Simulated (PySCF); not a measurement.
C3H6Cl (SMILES [CH2-]CCCl), charge -1, singlet, at the geometry of the source list (in this run its highest filled SCF level lies above zero, so its values depend strongly on the basis, on diffuse functions most of all); WB97X/6-31G, TDA (PySCF).

PySCF was given this input:
```python
from pyscf import gto, scf, dft, tdscf

mol = gto.Mole()
mol.atom = '''
    C     0.04979000   -0.68414400    0.00000000
    C     1.52274800   -0.28696800    0.00000000
    C    -0.84283900    0.54112100    0.00000000
    H    -0.17910800   -1.29391700    0.87920100
    H    -0.17910800   -1.29391700   -0.87920100
    Cl   -2.57564900    0.09794300    0.00000000
    H     1.77204300    0.30590400   -0.88473000
    H     1.77204300    0.30590400    0.88473000
    H    -0.66995800    1.15403600    0.88646000
    H    -0.66995800    1.15403600   -0.88646000
'''
mol.basis = '6-31g'
mol.charge = -1
mol.verbose = 4
mol.build()

mf = dft.RKS(mol)
mf.xc = 'wb97x'
mf.kernel()
td = mf.TDA()
td.nstates = 5
td.kernel()
td.analyze()
```

### Question
Write the output that PySCF gives for this input, abridged.

### Answer

```
PySCF version 2.14.0

[INPUT] verbose = 4
[INPUT] num. atoms = 10
[INPUT] num. electrons = 42
[INPUT] charge = -1
[INPUT] spin (= nelec alpha-beta = 2S) = 0
[INPUT] symmetry False subgroup None
[INPUT] Mole.unit = angstrom
[INPUT] Symbol           X                Y                Z      unit          X                Y                Z       unit  Magmom
[INPUT]  1 C      0.049790000000  -0.684144000000   0.000000000000 AA    0.094089463742  -1.292844789764   0.000000000000 Bohr   0.0
[INPUT]  2 C      1.522748000000  -0.286968000000   0.000000000000 AA    2.877576676729  -0.542290926514   0.000000000000 Bohr   0.0
[INPUT]  3 C     -0.842839000000   0.541121000000   0.000000000000 AA   -1.592734877102   1.022570490251   0.000000000000 Bohr   0.0
[INPUT]  4 H     -0.179108000000  -1.293917000000   0.879201000000 AA   -0.338465066719  -2.445148757919   1.661449098444 Bohr   0.0
[INPUT]  5 H     -0.179108000000  -1.293917000000  -0.879201000000 AA   -0.338465066719  -2.445148757919  -1.661449098444 Bohr   0.0
[INPUT]  6 Cl    -2.575649000000   0.097943000000   0.000000000000 AA   -4.867271203010   0.185085445818   0.000000000000 Bohr   0.0
[INPUT]  7 H      1.772043000000   0.305904000000  -0.884730000000 AA    3.348675950953   0.578074780409  -1.671897394186 Bohr   0.0
[INPUT]  8 H      1.772043000000   0.305904000000   0.884730000000 AA    3.348675950953   0.578074780409   1.671897394186 Bohr   0.0
[INPUT]  9 H     -0.669958000000   1.154036000000   0.886460000000 AA   -1.266037134961   2.180811977889   1.675166620382 Bohr   0.0
[INPUT] 10 H     -0.669958000000   1.154036000000  -0.886460000000 AA   -1.266037134961   2.180811977889  -1.675166620382 Bohr   0.0

nuclear repulsion = 150.483161698838
number of shells = 34
number of NR pGTOs = 136
number of NR cGTOs = 52
basis = 6-31g
ecp = {}

******** <class 'pyscf.dft.rks.RKS'> ********
method = RKS
initial guess = minao
damping factor = 0
level_shift factor = 0
DIIS = <class 'pyscf.scf.diis.CDIIS'>
diis_start_cycle = 1
diis_space = 8
diis_damp = 0
SCF conv_tol = 1e-09
SCF conv_tol_grad = None
SCF max_cycles = 50
direct_scf = True
direct_scf_tol = 1e-13
XC library pyscf.dft.libxc version 7.1.2
    S. Lehtola, C. Steigemann, M. J. T. Oliveira, and M. A. L. Marques,  SoftwareX 7, 1–5 (2018)
XC functionals = wb97x
    J.-D. Chai and M. Head-Gordon,  J. Chem. Phys. 128, 084106 (2008)
radial grids:
    Treutler-Ahlrichs [JCP 102, 346 (1995); DOI:10.1063/1.469408] (M4) radial grids

becke partition: Becke, JCP 88, 2547 (1988); DOI:10.1063/1.454033
pruning grids: <function nwchem_prune>
grids dens level: 3
symmetrized grids: False
atomic radii adjust function: <function treutler_atomic_radii_adjust>
small_rho_cutoff = 0
Set gradient conv threshold to 3.16228e-05
Initial guess from minao.
tot grids = 120088
init E= -578.27566582419
  HOMO = -0.183598795018711  LUMO = 0.0465779617570361  gap/eV = 6.26343
cycle= 1 E= -577.861601632998  delta_E= 0.414  |g|= 0.51  |ddm|= 2.78
  HOMO = 0.122356562642399  LUMO = 0.309350238069699  gap/eV = 5.08836
cycle= 2 E= -577.887347166065  delta_E= -0.0257  |g|= 0.442  |ddm|= 1.83
  HOMO = 0.0126634907976815  LUMO = 0.321759392437754  gap/eV = 8.41093
cycle= 3 E= -577.942719811026  delta_E= -0.0554  |g|= 0.047  |ddm|= 0.877
  HOMO = 0.0102357620455635  LUMO = 0.310319442666027  gap/eV = 8.16569
cycle= 4 E= -577.943413912195  delta_E= -0.000694  |g|= 0.0116  |ddm|= 0.107
  HOMO = 0.0094888160444786  LUMO = 0.313994607027146  gap/eV = 8.28602
cycle= 5 E= -577.943500516794  delta_E= -8.66e-05  |g|= 0.00288  |ddm|= 0.056
  HOMO = 0.00943567420584412  LUMO = 0.313547344684592  gap/eV = 8.27530
cycle= 6 E= -577.943510785933  delta_E= -1.03e-05  |g|= 0.00153  |ddm|= 0.0237
  HOMO = 0.00968990568819095  LUMO = 0.313543271866491  gap/eV = 8.26827
cycle= 7 E= -577.943512737136  delta_E= -1.95e-06  |g|= 0.000543  |ddm|= 0.0092
  HOMO = 0.00974832395832337  LUMO = 0.313516558250701  gap/eV = 8.26595
cycle= 8 E= -577.94351314755  delta_E= -4.1e-07  |g|= 8.13e-05  |ddm|= 0.00638
  HOMO = 0.00974933424475277  LUMO = 0.313527835893409  gap/eV = 8.26623
cycle= 9 E= -577.943513158717  delta_E= -1.12e-08  |g|= 3.55e-05  |ddm|= 0.00098
  HOMO = 0.00974543662592375  LUMO = 0.313524263298874  gap/eV = 8.26624
cycle= 10 E= -577.943513159868  delta_E= -1.15e-09  |g|= 1.28e-05  |ddm|= 0.000274
  HOMO = 0.0097486352284506  LUMO = 0.313523917373272  gap/eV = 8.26615
cycle= 11 E= -577.943513160112  delta_E= -2.44e-10  |g|= 3.44e-06  |ddm|= 0.000173
  HOMO = 0.00974782336504121  LUMO = 0.313524050234948  gap/eV = 8.26617
Extra cycle  E= -577.943513160123  delta_E= -1.11e-11  |g|= 2.21e-06  |ddm|= 2.52e-05
converged SCF energy = -577.943513160123

******** <class 'pyscf.tdscf.rks.TDA'> for <class 'pyscf.dft.rks.RKS'> ********
nstates = 5 singlet
deg_eia_thresh = 1.000e-03
wfnsym = None
conv_tol = 1e-05
eigh lindep = 1e-12
eigh level_shift = 0
eigh max_cycle = 100

Excitation energies (eV)
[4.28467003 5.06546855 5.63703066 6.09715147 6.51118882]

** Singlet excitation energies and oscillator strengths **
Excited State   1:      4.28467 eV    289.37 nm  f=0.1989
      21 -> 22        0.61484
      21 -> 23        0.24760
      21 -> 25        0.16989
      21 -> 26        0.15146
Excited State   2:      5.06547 eV    244.76 nm  f=0.1484
      21 -> 22        0.26923
      21 -> 23       -0.64008
Excited State   3:      5.63703 eV    219.95 nm  f=0.0214
      21 -> 24        0.67252
      21 -> 27        0.19863
Excited State   4:      6.09715 eV    203.35 nm  f=0.0318
      21 -> 22       -0.12205
      21 -> 23       -0.11252
      21 -> 25        0.68190
Excited State   5:      6.51119 eV    190.42 nm  f=0.0614
      21 -> 22        0.12619
      21 -> 26       -0.67867

** Transition electric dipole moments (AU) **
state          X           Y           Z        Dip. S.      Osc.
  1        -1.3202      0.3900      0.0000      1.8949      0.1989
  2        -1.0935     -0.0127      0.0000      1.1959      0.1484
  3         0.0000     -0.0000      0.3938      0.1551      0.0214
  4         0.3296     -0.3234      0.0000      0.2132      0.0318
  5        -0.6165     -0.0717     -0.0000      0.3852      0.0614

** Transition velocity dipole moments (imaginary part, AU) **
state          X           Y           Z        Dip. S.      Osc.
  1        -0.0673      0.0653      0.0000      0.0088      0.0372
  2        -0.0976     -0.0428     -0.0000      0.0114      0.0407
  3         0.0000     -0.0000      0.0620      0.0038      0.0124
  4         0.0109     -0.0255      0.0000      0.0008      0.0023
  5        -0.0203     -0.0727     -0.0000      0.0057      0.0159

** Transition magnetic dipole moments (imaginary part, AU) **
state          X           Y           Z
  1         0.0000      0.0000     -0.6378
  2        -0.0000     -0.0000      0.2213
  3         0.1110      0.2100     -0.0000
  4         0.0000      0.0000     -0.1900
  5        -0.0000     -0.0000      0.4233
```
